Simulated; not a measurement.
**AlO (doublet): PBE, r2SCAN, PBE0, B3LYP, r2SCAN0, wB97M-V, B2PLYP, RPA-PBE over vertical spin and charge gaps, cc-pVTZ**

Aim: run AlO (doublet) with these functionals over vertical spin and charge gaps, and hold them against the top wave-function level at the same points.

The runs use an electronic-structure code, Gaussian basis; cc-pVTZ, all electrons in the functionals, frozen cores in the correlation of double hybrids and RPA.

The runs, in order: PBE, r2SCAN, PBE0, B3LYP, r2SCAN0, wB97M-V, B2PLYP, RPA-PBE, at charge 0, doublet; charge 0, quartet; charge 1, singlet; charge 1, triplet (not every functional at every point).

16 further runs of the same task are left out: 4 for a known fault of the program, 5 that didn't finish, 7 set aside as unsound or not needed.

## (1) The system

The geometry is a PBE0/def2-TZVP stationary point (not a proven minimum).

2 atoms, charge 0, spin multiplicity 2.

Atoms are counted from 1 here; the program's logs count them from 0.

Bond lengths: Al1–O2 1.620 Å.

No dispersion term is added; wB97M-V holds VV10 nonlocal correlation. B3LYP takes the VWN-RPA correlation.

The geometry shown and the zero of energy belong to the point charge 0, doublet. The yardstick, UCCSD(T), and other wave-function levels (R restricted, U unrestricted, valence and pair active spaces) come from earlier runs.

## (2) PBE, charge 0, doublet

File in.yaml:

```yaml
crystal:
  periodic: [false, false, false]
  atoms:
    - {symbol: Al, position_ang: [0.000000, 0.000000, 0.000000]}
    - {symbol: O, position_ang: [0.000000, 0.000000, 1.620001]}
basis:
  gaussian: {orbitals: cc-pVTZ}
magnetization: {spin_polarized: true, initial_magnetization: 1}
hamiltonian: {xc: {name: PBE}}
output: {orbitals: {seedname: orbitals}}
```

Launch:

```
$ dft run in.yaml --threads 1 --pin off --events-out ev --progress --plain --max-ram 2393MiB
```

The program printed (excerpt; [...] marks lines left out):

```text
Functional definition: PBE
  name "PBE"
  cite "Perdew, Burke & Ernzerhof, Phys. Rev. Lett. 77, 3865 (1996) doi:10.1103/PhysRevLett.77.3865"
  parent pbe
[...]
440 factors; their error is unknown
[...]
mean field -8638.00831648 eV, -317.4409505783 hartree, gradient 6.1e-5 eV, S^2 0.754603; 5 other end points of the search recorded, 0 dependent functions left out
reference -8638.00834641 eV, -317.4409516781 hartree; 11, 10 occupied and 53, 54 virtual orbitals, 440 factors
Total energy: -8638.00834641 eV, -317.4409516781 hartree
```

Wall time 2.7 s (1 thread of Intel Xeon Platinum 8259CL at 2.50GHz, shared host).

From the report: ⟨S²⟩ of the determinant 0.755 (pure doublet: 0.75).

## (3) PBE, charge 0, quartet

Changes to in.yaml since step 2:

```diff
@@ -7,3 +7,3 @@
   gaussian: {orbitals: cc-pVTZ}
-magnetization: {spin_polarized: true, initial_magnetization: 1}
+magnetization: {spin_polarized: true, initial_magnetization: 3}
 hamiltonian: {xc: {name: PBE}}
```

Same command.

The program printed (excerpt; [...] marks lines left out):

```text
Functional definition: PBE
  name "PBE"
  cite "Perdew, Burke & Ernzerhof, Phys. Rev. Lett. 77, 3865 (1996) doi:10.1103/PhysRevLett.77.3865"
  parent pbe
[...]
440 factors; their error is unknown
[...]
mean field -8633.91248586 eV, -317.2904315794 hartree, gradient 1.6e-5 eV, S^2 3.752418; 7 other end points of the search recorded, 0 dependent functions left out
reference -8633.91251922 eV, -317.2904328054 hartree; 12, 9 occupied and 52, 55 virtual orbitals, 440 factors
Total energy: -8633.91251922 eV, -317.2904328054 hartree
```

It took 4.8 s on 1 thread of Intel Xeon Platinum 8259CL at 2.50GHz, shared host.

From the report: ⟨S²⟩ of the determinant 3.752 (pure quartet: 3.75).

From charge 0, doublet: +4.096 eV.

## (4) PBE, charge 1, singlet

Changes to in.yaml since step 3:

```diff
@@ -7,3 +7,4 @@
   gaussian: {orbitals: cc-pVTZ}
-magnetization: {spin_polarized: true, initial_magnetization: 3}
+total_charge: 1
+magnetization: {spin_polarized: true, initial_magnetization: 0}
 hamiltonian: {xc: {name: PBE}}
```

Same command.

The program printed (excerpt; [...] marks lines left out):

```text
Functional definition: PBE
  name "PBE"
  cite "Perdew, Burke & Ernzerhof, Phys. Rev. Lett. 77, 3865 (1996) doi:10.1103/PhysRevLett.77.3865"
  parent pbe
[...]
440 factors; their error is unknown
[...]
mean field -8627.96254609 eV, -317.0717753258 hartree, gradient 2.6e-6 eV, S^2 0.382217; 15 other end points of the search recorded, 0 dependent functions left out
reference -8627.96258046 eV, -317.0717765888 hartree; 10, 10 occupied and 54, 54 virtual orbitals, 440 factors
Total energy: -8627.96258046 eV, -317.0717765888 hartree
```

Wall time 8.5 s (1 thread of Intel Xeon Platinum 8259CL at 2.50GHz, shared host).

From the report: ⟨S²⟩ of the determinant 0.382 (pure singlet: 0.00).

From charge 0, doublet: +10.046 eV.

## (5) PBE, charge 1, triplet

Changes to in.yaml since step 4:

```diff
@@ -8,3 +8,3 @@
 total_charge: 1
-magnetization: {spin_polarized: true, initial_magnetization: 0}
+magnetization: {spin_polarized: true, initial_magnetization: 2}
 hamiltonian: {xc: {name: PBE}}
```

The command is unchanged.

The program printed (excerpt; [...] marks lines left out):

```text
Functional definition: PBE
  name "PBE"
  cite "Perdew, Burke & Ernzerhof, Phys. Rev. Lett. 77, 3865 (1996) doi:10.1103/PhysRevLett.77.3865"
  parent pbe
[...]
440 factors; their error is unknown
[...]
mean field -8627.72073186 eV, -317.0628888169 hartree, gradient 1.1e-5 eV, S^2 2.002722; 2 other end points of the search recorded, 0 dependent functions left out
reference -8627.72076502 eV, -317.0628900353 hartree; 11, 9 occupied and 53, 55 virtual orbitals, 440 factors
Total energy: -8627.72076502 eV, -317.0628900353 hartree
```

It took 1.5 s on 1 thread of Intel Xeon Platinum 8259CL at 2.50GHz, shared host.

From the report: ⟨S²⟩ of the determinant 2.003 (pure triplet: 2.00).

From charge 0, doublet: +10.288 eV.

## (6) r2SCAN, charge 0, doublet

File in.yaml:

```yaml
crystal:
  periodic: [false, false, false]
  atoms:
    - {symbol: Al, position_ang: [0.000000, 0.000000, 0.000000]}
    - {symbol: O, position_ang: [0.000000, 0.000000, 1.620001]}
basis:
  gaussian: {orbitals: cc-pVTZ}
magnetization: {spin_polarized: true, initial_magnetization: 1}
hamiltonian: {xc: {name: r2SCAN}}
output: {forces: true}
```

The command is unchanged.

The program printed (excerpt; [...] marks lines left out):

```text
Functional definition: r2SCAN
  name "r2SCAN"
  cite "Furness, Kaplan, Ning, Perdew & Sun, J. Phys. Chem. Lett. 11, 8208 (2020) doi:10.1021/acs.jpclett.0c02405"
  cite "Furness, Kaplan, Ning, Perdew & Sun, J. Phys. Chem. Lett. 11, 9248 (2020) doi:10.1021/acs.jpclett.0c03077"
  parent r2scan
[...]
440 factors; their error is unknown
[...]
mean field -8641.95574690 eV, -317.5860159707 hartree, gradient 3.3e-5 eV, S^2 0.761528; 4 other end points of the search recorded, 0 dependent functions left out
[...]
reference -8641.95576065 eV, -317.5860164757 hartree; 11, 10 occupied and 53, 54 virtual orbitals, 440 factors
Total energy: -8641.95576065 eV, -317.5860164757 hartree
Atom 0 at     0.000000     0.000000     0.000000 Å, force     0.000000    -0.000000    -0.301183 eV/Å
Atom 1 at     0.000000     0.000000     1.620001 Å, force    -0.000000     0.000000     0.301183 eV/Å
Dipole moment:     0.000000     0.000000    -0.854135 e Å
```

It took 4.4 s on 1 thread of Intel Xeon Platinum 8259CL at 2.50GHz, shared host.

From the report: ⟨S²⟩ of the determinant 0.762 (pure doublet: 0.75).

## (7) r2SCAN, charge 0, quartet

Changes to in.yaml since step 6:

```diff
@@ -7,4 +7,3 @@
   gaussian: {orbitals: cc-pVTZ}
-magnetization: {spin_polarized: true, initial_magnetization: 1}
+magnetization: {spin_polarized: true, initial_magnetization: 3}
 hamiltonian: {xc: {name: r2SCAN}}
-output: {forces: true}
```

The command is unchanged.

The program printed (excerpt; [...] marks lines left out):

```text
Functional definition: r2SCAN
  name "r2SCAN"
  cite "Furness, Kaplan, Ning, Perdew & Sun, J. Phys. Chem. Lett. 11, 8208 (2020) doi:10.1021/acs.jpclett.0c02405"
  cite "Furness, Kaplan, Ning, Perdew & Sun, J. Phys. Chem. Lett. 11, 9248 (2020) doi:10.1021/acs.jpclett.0c03077"
  parent r2scan
[...]
440 factors; their error is unknown
[...]
mean field -8638.27123243 eV, -317.4506125612 hartree, gradient 8.2e-6 eV, S^2 3.754802; 6 other end points of the search recorded, 0 dependent functions left out
reference -8638.27124736 eV, -317.4506131098 hartree; 12, 9 occupied and 52, 55 virtual orbitals, 440 factors
Total energy: -8638.27124736 eV, -317.4506131098 hartree
```

Run time: 13 s. Hardware: 1 thread of Intel Xeon Platinum 8259CL at 2.50GHz, shared host.

From the report: ⟨S²⟩ of the determinant 3.755 (pure quartet: 3.75).

From charge 0, doublet: +3.685 eV.

## (8) r2SCAN, charge 1, singlet

Changes to in.yaml since step 7:

```diff
@@ -7,3 +7,4 @@
   gaussian: {orbitals: cc-pVTZ}
-magnetization: {spin_polarized: true, initial_magnetization: 3}
+total_charge: 1
+magnetization: {spin_polarized: true, initial_magnetization: 0}
 hamiltonian: {xc: {name: r2SCAN}}
```

Same command.

The program printed (excerpt; [...] marks lines left out):

```text
Functional definition: r2SCAN
  name "r2SCAN"
  cite "Furness, Kaplan, Ning, Perdew & Sun, J. Phys. Chem. Lett. 11, 8208 (2020) doi:10.1021/acs.jpclett.0c02405"
  cite "Furness, Kaplan, Ning, Perdew & Sun, J. Phys. Chem. Lett. 11, 9248 (2020) doi:10.1021/acs.jpclett.0c03077"
  parent r2scan
[...]
440 factors; their error is unknown
[...]
mean field -8631.92374108 eV, -317.2173465566 hartree, gradient 4.0e-6 eV, S^2 0.820786; 19 other end points of the search recorded, 0 dependent functions left out
reference -8631.92375545 eV, -317.2173470848 hartree; 10, 10 occupied and 54, 54 virtual orbitals, 440 factors
Total energy: -8631.92375545 eV, -317.2173470848 hartree
```

It took 21 s on 1 thread of Intel Xeon Platinum 8259CL at 2.50GHz, shared host.

From the report: ⟨S²⟩ of the determinant 0.821 (pure singlet: 0.00). The determinant is far from a pure spin state, so its energy mixes those of several spin states (harmless only where they are near-degenerate, as at dissociation).

From charge 0, doublet: +10.032 eV.

## (9) r2SCAN, charge 1, triplet

Changes to in.yaml since step 8:

```diff
@@ -8,3 +8,3 @@
 total_charge: 1
-magnetization: {spin_polarized: true, initial_magnetization: 0}
+magnetization: {spin_polarized: true, initial_magnetization: 2}
 hamiltonian: {xc: {name: r2SCAN}}
```

Launched as before.

The program printed (excerpt; [...] marks lines left out):

```text
Functional definition: r2SCAN
  name "r2SCAN"
  cite "Furness, Kaplan, Ning, Perdew & Sun, J. Phys. Chem. Lett. 11, 8208 (2020) doi:10.1021/acs.jpclett.0c02405"
  cite "Furness, Kaplan, Ning, Perdew & Sun, J. Phys. Chem. Lett. 11, 9248 (2020) doi:10.1021/acs.jpclett.0c03077"
  parent r2scan
[...]
440 factors; their error is unknown
[...]
mean field -8631.97758669 eV, -317.2193253462 hartree, gradient 5.6e-5 eV, S^2 2.005122; 1 other end points of the search recorded, 0 dependent functions left out
reference -8631.97760048 eV, -317.2193258532 hartree; 11, 9 occupied and 53, 55 virtual orbitals, 440 factors
Total energy: -8631.97760048 eV, -317.2193258532 hartree
```

Wall time 3.7 s (1 thread of Intel Xeon Platinum 8259CL at 2.50GHz, shared host).

From the report: ⟨S²⟩ of the determinant 2.005 (pure triplet: 2.00).

From charge 0, doublet: +9.978 eV.

## (10) PBE0, charge 0, doublet

File in.yaml:

```yaml
crystal:
  periodic: [false, false, false]
  atoms:
    - {symbol: Al, position_ang: [0.000000, 0.000000, 0.000000]}
    - {symbol: O, position_ang: [0.000000, 0.000000, 1.620001]}
basis:
  gaussian: {orbitals: cc-pVTZ}
magnetization: {spin_polarized: true, initial_magnetization: 1}
hamiltonian: {xc: {name: PBE0}}
output: {forces: true, orbitals: {seedname: orbitals}}
```

Launched as before.

The program printed (excerpt; [...] marks lines left out):

```text
Functional definition: PBE0
  name "PBE0"
  cite "Adamo & Barone, J. Chem. Phys. 110, 6158 (1999) doi:10.1063/1.478522"
  cite "Perdew, Burke & Ernzerhof, Phys. Rev. Lett. 77, 3865 (1996) doi:10.1103/PhysRevLett.77.3865"
  parent pbe
[...]
452 factors; their error is unknown
[...]
mean field -8638.22203480 eV, -317.4488045819 hartree, gradient 1.6e-5 eV, S^2 0.761807; 1 other end points of the search recorded, 0 dependent functions left out
[...]
reference -8638.22205733 eV, -317.4488054096 hartree; 11, 10 occupied and 53, 54 virtual orbitals, 452 factors
Total energy: -8638.22205733 eV, -317.4488054096 hartree
Atom 0 at     0.000000     0.000000     0.000000 Å, force     0.000000     0.000000    -0.285167 eV/Å
Atom 1 at     0.000000     0.000000     1.620001 Å, force    -0.000000    -0.000000     0.285167 eV/Å
Dipole moment:     0.000000     0.000000    -0.854148 e Å
```

Run time: 1.7 s. Hardware: 1 thread of Intel Xeon Platinum 8259CL at 2.50GHz, shared host.

From the report: ⟨S²⟩ of the determinant 0.762 (pure doublet: 0.75).

The fields below are evaluated on a grid from the run's orbitals.

Frontier orbitals at PBE0/cc-pVTZ (alpha spin), with the share of their density that lies nearest to each atom:

```csv
orbital,energy (eV),lies on
HOMO,-7.79,Al1 77 %; O2 23 %
LUMO,-1.49,Al1 88 %; O2 12 %
```

ELF in a plane through or near 2 of the atoms.

Ten even steps from ' ' (0.00) to '@' (0.98):
```
                                                        
          ......::......                                
        ::==++++++==--::......                          
    ..--**%%%%%%####++----::::::::......                
    ::++%%@@@@@@%%##++==----------::::....              
  ::++%%@@@@@@@@%%##++======++++++====--::..            
..++##@@@@@@@@@@**==::::::==****####****==::..          
::##%%@@@@@@@@##..        --##%%%%%%%%##**--::          
--%%@@@@@@@@@@--..==##**--..########%%%%##==--..        
==%%@@@@@@@@@@..--########  **++::--**%%##++--..        
==%%@@@@@@@@@@..--##**####  **++..==**%%##++--..        
--%%@@@@@@@@@@--..==##**--..##%%####%%%%##==--..        
::##%%@@@@@@@@##::......  --##%%%%%%%%##**--::          
..++##@@@@@@@@@@**==::::::==****####****==::..          
  ::++%%@@@@@@@@%%##++======++++++====--::..            
    ::++%%@@@@@@%%##++==----------::::....              
    ..--**%%%%%%####++----::::::::......                
        ::==++++++==--::......                          
            ..........                                  
                                                        
```
The map spans 6.8 Å across and 5.2 Å up, centred on the molecule. Atoms in the plane (x, y in Å): Al1 (-0.8, 0.0), O2 (0.8, 0.0).

log10 of the density (e/Å³) in the same plane.

Ten even steps from ' ' (-4.0) to '@' (1.7):
```
      ..........::::::::::::..........                  
  ......::::::::::::::::::::::::::::......              
......::::::------------------------::::::....          
..::::::--------==================--------::::..        
..::::::------========================----::::..        
::::::----==========++++++++++++++++======----::..      
::::----======++++++++++++++++******++++====--::::      
::----====++++++++**************####****++====--::..    
::----====++++++**##%%%%##**####%%%%####**++==--::..    
::----====++++**##%%@@@@%%**##%%%%@@%%##**++==--::..    
::----====++++**##%%@@@@%%**##%%%%@@%%##**++==--::..    
::----====++++++**##%%%%##**####%%%%####**++==--::..    
::----====++++++++**************####****++====--::..    
::::----======++++++++++++++++******++++++==--::::      
::::::----==========++++++++++++++++======----::..      
..::::::------========================----::::..        
..::::::--------==================--------::::..        
......::::::------------------------::::::....          
  ......::::::::::::::::::::::::::::......              
      ..........::::::::::..........                    
```
The map spans 6.8 Å across and 5.2 Å up, centred on the molecule. Atoms in the plane (x, y in Å): Al1 (-0.8, 0.0), O2 (0.8, 0.0).

On the surface of density 0.002 e/bohr³ the electrostatic potential runs from -1.97 V near O2 to 2.10 V near Al1.

The spin density lies nearest to Al1 60 %; O2 40 %.

## (11) PBE0, charge 0, quartet

File in.yaml:

```yaml
crystal:
  periodic: [false, false, false]
  atoms:
    - {symbol: Al, position_ang: [0.000000, 0.000000, 0.000000]}
    - {symbol: O, position_ang: [0.000000, 0.000000, 1.620001]}
basis:
  gaussian: {orbitals: cc-pVTZ}
magnetization: {spin_polarized: true, initial_magnetization: 3}
hamiltonian: {xc: {name: PBE0}}
output: {orbitals: {seedname: orbitals}}
```

Launched as before.

The program printed (excerpt; [...] marks lines left out):

```text
Functional definition: PBE0
  name "PBE0"
  cite "Adamo & Barone, J. Chem. Phys. 110, 6158 (1999) doi:10.1063/1.478522"
  cite "Perdew, Burke & Ernzerhof, Phys. Rev. Lett. 77, 3865 (1996) doi:10.1103/PhysRevLett.77.3865"
  parent pbe
[...]
452 factors; their error is unknown
[...]
mean field -8634.62499157 eV, -317.3166156813 hartree, gradient 1.6e-5 eV, S^2 3.753302; 2 other end points of the search recorded, 0 dependent functions left out
reference -8634.62501688 eV, -317.3166166115 hartree; 12, 9 occupied and 52, 55 virtual orbitals, 452 factors
Total energy: -8634.62501688 eV, -317.3166166115 hartree
```

Run time: 1.5 s. Hardware: 1 thread of Intel Xeon Platinum 8259CL at 2.50GHz, shared host.

From the report: ⟨S²⟩ of the determinant 3.753 (pure quartet: 3.75).

From charge 0, doublet: +3.597 eV.

The fields below are evaluated on a grid from the run's orbitals.

Frontier orbitals at PBE0/cc-pVTZ (alpha spin), with the share of their density that lies nearest to each atom:

```csv
orbital,energy (eV),lies on
HOMO-1,-8.42,Al1 85 %; O2 15 %
HOMO,-4.02,Al1 90 %; O2 10 %
LUMO,-1.92,Al1 89 %; O2 11 %
```

ELF in a plane through or near 2 of the atoms.

Ten even steps from ' ' (0.00) to '@' (0.99):
```
      ..--++**##%%%%%%##**==..                          
    ..--**%%%%@@@@@@@@@@%%++..                          
  ..::**%%@@@@@@@@@@@@@@%%++..                          
  ::==##@@@@@@@@@@@@@@@@%%==                            
  ::==##@@@@@@@@@@@@@@@@##--                            
  ::--##%%@@@@@@@@@@@@##**::        ......              
  ..::++%%@@@@@@%%##==--::....::::--====--::..          
    ..==**%%%%##::..      ..==++++**####**==--..        
      ::==++++::..--##**--..####**++%%%%%%**++::        
      ..--==--  --########  %%**----##@@%%##++::        
      ..--==--  --##**####  %%**::==##@@%%##**::        
      ::==++++::..==##**--..####**++%%%%%%**++::        
    ..==**%%%%**::......  ..==++++**####**==--..        
  ..::++%%@@@@@@%%**==--::....::::--====--::..          
  ::--##%%@@@@@@@@@@@@##**::        ......              
  ::==##@@@@@@@@@@@@@@@@##--                            
  ::==##@@@@@@@@@@@@@@@@%%==                            
  ..::**%%@@@@@@@@@@@@@@%%++..                          
    ..--**%%@@@@@@@@@@@@%%++..                          
      ..--++**%%%%%%%%##**==::                          
```
The map spans 6.8 Å across and 5.2 Å up, centred on the molecule. Atoms in the plane (x, y in Å): Al1 (-0.8, 0.0), O2 (0.8, 0.0).

log10 of the density (e/Å³) in the same plane.

Values, 10 rows by 14 columns:
```
-3.3 -2.9 -2.5 -2.3 -2.1 -2.1 -2.2 -2.4 -2.7 -3.1 -3.4 -3.8 -4.0 -4.0
-2.9 -2.5 -2.0 -1.7 -1.5 -1.5 -1.6 -2.0 -2.3 -2.7 -3.0 -3.4 -4.0 -4.0
-2.8 -2.3 -1.7 -1.4 -1.1 -1.0 -1.2 -1.6 -1.8 -2.0 -2.3 -2.7 -3.6 -4.0
-2.7 -2.1 -1.4 -1.0 -0.7 -0.6 -0.8 -0.8 -0.7 -0.8 -1.2 -1.9 -2.9 -3.9
-2.7 -2.1 -1.4 -0.9  0.0  1.0  0.4  0.0  0.5  0.4 -0.4 -1.3 -2.4 -3.5
-2.7 -2.1 -1.4 -0.9  0.5  1.7  1.0  0.3  0.9  0.7 -0.2 -1.2 -2.3 -3.4
-2.7 -2.1 -1.4 -1.0 -0.5 -0.2 -0.4 -0.3  0.0 -0.1 -0.8 -1.5 -2.6 -3.7
-2.7 -2.2 -1.6 -1.2 -0.9 -0.8 -1.0 -1.2 -1.3 -1.4 -1.7 -2.3 -3.2 -4.0
-2.8 -2.4 -1.8 -1.5 -1.2 -1.2 -1.3 -1.7 -2.0 -2.2 -2.5 -3.0 -3.8 -4.0
-3.1 -2.7 -2.2 -2.0 -1.8 -1.8 -1.9 -2.2 -2.5 -2.9 -3.3 -3.7 -4.0 -4.0
```
The map spans 6.8 Å across and 5.2 Å up, centred on the molecule. Atoms in the plane (x, y in Å): Al1 (-0.8, 0.0), O2 (0.8, 0.0).

On the surface of density 0.002 e/bohr³ the electrostatic potential runs from -0.88 V near O2 to 2.77 V near Al1.

The spin density lies nearest to Al1 60 %; O2 40 %.

## (12) PBE0, charge 1, singlet

Changes to in.yaml since step 11:

```diff
@@ -7,3 +7,4 @@
   gaussian: {orbitals: cc-pVTZ}
-magnetization: {spin_polarized: true, initial_magnetization: 3}
+total_charge: 1
+magnetization: {spin_polarized: true, initial_magnetization: 0}
 hamiltonian: {xc: {name: PBE0}}
```

Same command.

The program printed (excerpt; [...] marks lines left out):

```text
Functional definition: PBE0
  name "PBE0"
  cite "Adamo & Barone, J. Chem. Phys. 110, 6158 (1999) doi:10.1063/1.478522"
  cite "Perdew, Burke & Ernzerhof, Phys. Rev. Lett. 77, 3865 (1996) doi:10.1103/PhysRevLett.77.3865"
  parent pbe
[...]
452 factors; their error is unknown
[...]
mean field -8628.24962264 eV, -317.0823251944 hartree, gradient 2.1e-6 eV, S^2 0.989254; 8 other end points of the search recorded, 0 dependent functions left out
reference -8628.24964778 eV, -317.0823261182 hartree; 10, 10 occupied and 54, 54 virtual orbitals, 452 factors
Total energy: -8628.24964778 eV, -317.0823261182 hartree
```

Wall time 7 s (1 thread of Intel Xeon Platinum 8259CL at 2.50GHz, shared host).

From the report: ⟨S²⟩ of the determinant 0.989 (pure singlet: 0.00). The determinant is far from a pure spin state, so its energy mixes those of several spin states (harmless only where they are near-degenerate, as at dissociation).

From charge 0, doublet: +9.972 eV.

(Part 1 of 3 ends here.)
